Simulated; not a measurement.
# C₆H₁₂: single points with varied inputs, part 2 of 2

Gaussian basis; the settings change from run to run.

**7. BHLYP/cc-pVTZ**

This run has D4 dispersion, high accuracy.

in.yaml reads:

```yaml
crystal:
  periodic: [false, false, false]
  atoms:
    - {symbol: C, position_ang: [-0.859808, -1.751698, 0.922814]}
    - {symbol: C, position_ang: [-0.090338, -0.733682, 0.549902]}
    - {symbol: C, position_ang: [1.254033, -0.505594, 1.168507]}
    - {symbol: C, position_ang: [-0.548741, 0.232629, -0.515990]}
    - {symbol: C, position_ang: [0.368594, 0.213425, -1.736071]}
    - {symbol: C, position_ang: [-0.693016, 1.652434, 0.026254]}
    - {symbol: H, position_ang: [-1.833909, -1.916970, 0.474394]}
    - {symbol: H, position_ang: [-0.543188, -2.453546, 1.687116]}
    - {symbol: H, position_ang: [1.310247, 0.475027, 1.650730]}
    - {symbol: H, position_ang: [2.049098, -0.533365, 0.417313]}
    - {symbol: H, position_ang: [1.472938, -1.264621, 1.920283]}
    - {symbol: H, position_ang: [-1.540228, -0.103813, -0.838572]}
    - {symbol: H, position_ang: [-0.036846, 0.848446, -2.527859]}
    - {symbol: H, position_ang: [0.478187, -0.798022, -2.133677]}
    - {symbol: H, position_ang: [1.364844, 0.592010, -1.492498]}
    - {symbol: H, position_ang: [-1.348830, 1.678376, 0.899396]}
    - {symbol: H, position_ang: [0.275028, 2.069406, 0.316562]}
    - {symbol: H, position_ang: [-1.115867, 2.310759, -0.736902]}
basis:
  gaussian: {orbitals: cc-pVTZ}
hamiltonian: {xc: {name: BHLYP}, dispersion: d4}
accuracy: high
```

On the command line:

```sh
$ dft run in.yaml --threads 2 --pin off --events-out ev --progress --plain --max-ram 32768MiB --backend cuda --devices 0, --max-vram 18GiB
```

Standard output:

```text
Functional definition: BHLYP
  name "BHLYP"
  cite "Becke, J. Chem. Phys. 98, 1372 (1993) doi:10.1063/1.464304"
  cite "Becke, Phys. Rev. A 38, 3098 (1988) doi:10.1103/PhysRevA.38.3098"
  cite "Lee, Yang & Parr, Phys. Rev. B 37, 785 (1988) doi:10.1103/PhysRevB.37.785"
  parameter a = 0.5
  exchange = (1 - a)*b88_x + a*exact_x
  correlation = lyp_c
6431 factors; integrals over basis functions are off by at most 1.7e-8 eV
mean field evaluation 1: about -6406.6133 eV, gradient 6.2e1 eV
mean field evaluation 2: about -6409.0773 eV, gradient 5.2e1 eV
mean field evaluation 4: about -6415.6037 eV, gradient 3.5e0 eV
mean field evaluation 8: about -6415.7643 eV, gradient 1.6e-1 eV
mean field evaluation 16: about -6415.7643 eV, gradient 5.3e-5 eV
mean field -6415.76431513 eV, -235.7749898198 hartree, gradient 4.5e-8 eV, S^2 0.000000; 0 other end points of the search recorded, 0 dependent functions left out
reference -6415.76434899 eV, -235.7749910640 hartree; 24, 24 occupied and 324, 324 virtual orbitals, 6431 factors
Total energy: -6416.18670238 eV, -235.7905122647 hartree
```

Run time: 25 s. Hardware: 1 × H100 (card shared with other runs) with 2 threads of AMD EPYC 7R13, shared host; peak host memory 1.5 GiB.

**8. SVWN5/def2-mTZVP**

This run has charge +1, multiplicity 2, the search for lower states set to full.

in.yaml, as its differences from that of step 7:

```diff
@@ -22,4 +22,7 @@
 basis:
-  gaussian: {orbitals: cc-pVTZ}
-hamiltonian: {xc: {name: BHLYP}, dispersion: d4}
-accuracy: high
+  gaussian: {orbitals: def2-mTZVP}
+total_charge: 1
+magnetization: {spin_polarized: true, initial_magnetization: 1}
+hamiltonian: {xc: {name: SVWN5}}
+scf: {lower_state_search: full}
+output: {forces: true}
```

On the command line:

```sh
$ dft run in.yaml --threads 2 --pin off --events-out ev --progress --plain --max-ram 32768MiB --backend cpu
```

Standard output, shortened:

```text
Functional definition: SVWN5
  name "SVWN5"
  cite "Dirac, Proc. Camb. Phil. Soc. 26, 376 (1930) doi:10.1017/S0305004100016108"
  cite "Slater, Phys. Rev. 81, 385 (1951) doi:10.1103/PhysRev.81.385"
  cite "Vosko, Wilk & Nusair, Can. J. Phys. 58, 1200 (1980) doi:10.1139/p80-159"
[...]
1632 factors; their error is unknown
[...]
mean field -6349.22125181 eV, -233.3295773475 hartree, gradient 3.3e-5 eV, S^2 0.751088; 11 other end points of the search recorded, 0 dependent functions left out
[...]
reference -6349.22129413 eV, -233.3295789025 hartree; 24, 23 occupied and 126, 127 virtual orbitals, 1632 factors
Total energy: -6349.22129413 eV, -233.3295789025 hartree
Atom 0 at    -0.859808    -1.751698     0.922814 Å, force    -1.736191    -2.302741     0.846187 eV/Å
Atom 1 at    -0.090338    -0.733682     0.549902 Å, force     3.079833     4.096049    -1.505026 eV/Å
[...]
Atom 8 at     1.310247     0.475027     1.650730 Å, force     0.057705     0.534424     0.022410 eV/Å
Atom 9 at     2.049098    -0.533365     0.417313 Å, force     0.308741     0.191406    -0.396405 eV/Å
Atom 10 at     1.472938    -1.264621     1.920283 Å, force     0.122608    -0.179702     0.221284 eV/Å
Atom 11 at    -1.540228    -0.103813    -0.838572 Å, force    -0.309540    -0.087282    -0.110242 eV/Å
Atom 12 at    -0.036846     0.848446    -2.527859 Å, force    -0.235027     0.170477    -0.069159 eV/Å
Atom 13 at     0.478187    -0.798022    -2.133677 Å, force    -0.033897    -0.287881    -0.096501 eV/Å
Atom 14 at     1.364844     0.592010    -1.492498 Å, force     0.238980     0.149549     0.107654 eV/Å
Atom 15 at    -1.348830     1.678376     0.899396 Å, force    -0.218004    -0.035339     0.208804 eV/Å
Atom 16 at     0.275028     2.069406     0.316562 Å, force     0.290716     0.076231     0.022315 eV/Å
Atom 17 at    -1.115867     2.310759    -0.736902 Å, force    -0.110133    -0.001541    -0.278167 eV/Å
Dipole moment:    -0.062939    -0.407982     0.296755 e Å
```

It took 19 s on 2 threads of AMD EPYC 7R13, shared host; peak memory 0.5 GiB.

Largest force 5.341 eV/Å, ⟨S²⟩ 0.751.

**9. CCSD(T)/def2-mTZVP**

Set apart from the defaults: charge -1, multiplicity 2, 1 DIIS vectors, the search for lower states set to off.

in.yaml, as its differences from that of step 8:

```diff
@@ -23,6 +23,6 @@
   gaussian: {orbitals: def2-mTZVP}
-total_charge: 1
+total_charge: -1
 magnetization: {spin_polarized: true, initial_magnetization: 1}
-hamiltonian: {xc: {name: SVWN5}}
-scf: {lower_state_search: full}
-output: {forces: true}
+hamiltonian: {xc: {name: HF}}
+correlation: {method: ccsd_t, diis_vectors: 1}
+scf: {lower_state_search: off}
```

On the command line:

```sh
$ dft run in.yaml --threads 2 --pin off --events-out ev --progress --plain --max-ram 32768MiB --backend cuda --devices 0, --max-vram 18GiB
```

Standard output, shortened:

```text
Functional definition: HF
  name "HF"
  cite "Fock, Z. Phys. 61, 126 (1930) doi:10.1007/BF01340294"
  parent pbe
[...]
1491 factors; integrals over basis functions are off by at most 1.0e-3 eV
[...]
mean field -6370.41834209 eV, -234.1085560473 hartree, gradient 3.0e-6 eV, S^2 0.764437; 0 other end points of the search recorded, 0 dependent functions left out
6 core orbitals not correlated: weight in the atoms' cores, before any rotation towards them, 1.000 or more for the frozen orbitals, at most 0.000 for the correlated occupied ones
reference -6370.41834209 eV, -234.1085560473 hartree; 19, 18 occupied and 125, 126 virtual orbitals, 1491 factors
second order -22.65162384 eV of doubles, -0.00000000 eV of singles
cycle   1  -23.61364819 eV  change   -9.6e-1 eV  update   1.1e-1
[...]
cycle  26  -24.47421872 eV  change   -1.3e-6 eV  update   4.1e-5
perturbative correction -0.90869957 eV, -0.0333940931 hartree
Total energy: -6395.80126038 eV, -235.0413610893 hartree
Checks for a lower state left out: stability, starts, cluster_reference, orbital_swaps, neighbouring_geometries, increment
```

It took 13 s on 1 × H100 (card shared with other runs) with 2 threads of AMD EPYC 7R13, shared host; peak host memory 0.79 GiB.

⟨S²⟩ 0.764, T1 0.014.

**10. HF/def2-mTZVPP**

Set apart from the defaults: relativity set to none.

in.yaml, as its differences from that of step 9:

```diff
@@ -22,7 +22,3 @@
 basis:
-  gaussian: {orbitals: def2-mTZVP}
-total_charge: -1
-magnetization: {spin_polarized: true, initial_magnetization: 1}
-hamiltonian: {xc: {name: HF}}
-correlation: {method: ccsd_t, diis_vectors: 1}
-scf: {lower_state_search: off}
+  gaussian: {orbitals: def2-mTZVPP}
+hamiltonian: {xc: {name: HF}, pseudopotentials: {relativity: none}}
```

On the command line:

```sh
$ dft run in.yaml --threads 2 --pin off --events-out ev --progress --plain --max-ram 32768MiB --backend cpu
```

Standard output:

```text
Functional definition: HF
  name "HF"
  cite "Fock, Z. Phys. 61, 126 (1930) doi:10.1007/BF01340294"
  parent pbe
  exchange = exact_x
  correlation = 0
2148 factors; their error is unknown
mean field evaluation 1: about -6369.7477 eV, gradient 4.0e1 eV
mean field evaluation 2: about -6373.5231 eV, gradient 1.6e1 eV
mean field evaluation 4: about -6374.2065 eV, gradient 1.4e0 eV
mean field evaluation 8: about -6374.2827 eV, gradient 3.6e-1 eV
mean field -6374.28298826 eV, -234.2505791745 hartree, gradient 2.7e-5 eV, S^2 0.000000; 0 other end points of the search recorded, 0 dependent functions left out
reference -6374.28298826 eV, -234.2505791745 hartree; 24, 24 occupied and 150, 150 virtual orbitals, 2148 factors
Total energy: -6374.28298826 eV, -234.2505791745 hartree
```

Run time: 2.3 s. Hardware: 2 threads of AMD EPYC 7R13, shared host; peak memory 0.38 GiB.

**11. All runs side by side**

```csv
level,charge,multiplicity,geometry,functions,energy (eV),time
B3LYP/cc-pVTZ,0,1,relaxed,348,-6421.009,14 s
B2PLYP/STO-3G,0,1,relaxed,42,-6328.808,3.7 s
r2SCAN50/def2-SVP,0,1,relaxed,144,-6408.127,11 s
revPBE0/def2-mTZVPP,0,1,relaxed,174,-6417.937,3.6 s
B2GP-PLYP/aug-cc-pVTZ,0,1,shaken,552,-6408.181,24 s
BHLYP/cc-pVTZ,0,1,relaxed,348,-6416.187,25 s
SVWN5/def2-mTZVP,1,2,relaxed,150,-6349.221,19 s
CCSD(T)/def2-mTZVP,-1,2,relaxed,150,-6395.801,13 s
HF/def2-mTZVPP,0,1,relaxed,174,-6374.283,2.3 s
```

**12. Outcome**

This closing draws on all 2 parts.

| quantity | value |
| --- | --- |
| runs | 9 |
| quickest | HF/def2-mTZVPP, 2.3 s |
| slowest | BHLYP/cc-pVTZ, 25 s |
| spread of total energies, same state and geometry | 92.2 eV |
| dipole, same state and geometry | 0.38 to 0.53 D |

**Reading.** BHLYP/cc-pVTZ took 11 times as long as HF/def2-mTZVPP. The jobs differ in tasks and options as well as level. The totals spread over 92 eV; they can't be compared across methods or bases. At the PBE0-D4/def2-TZVP geometry and in the same state, runs without warnings or point charges leave forces up to 1.22 eV/Å (B2PLYP/STO-3G), against 24.7 eV/Å where the atoms were moved.
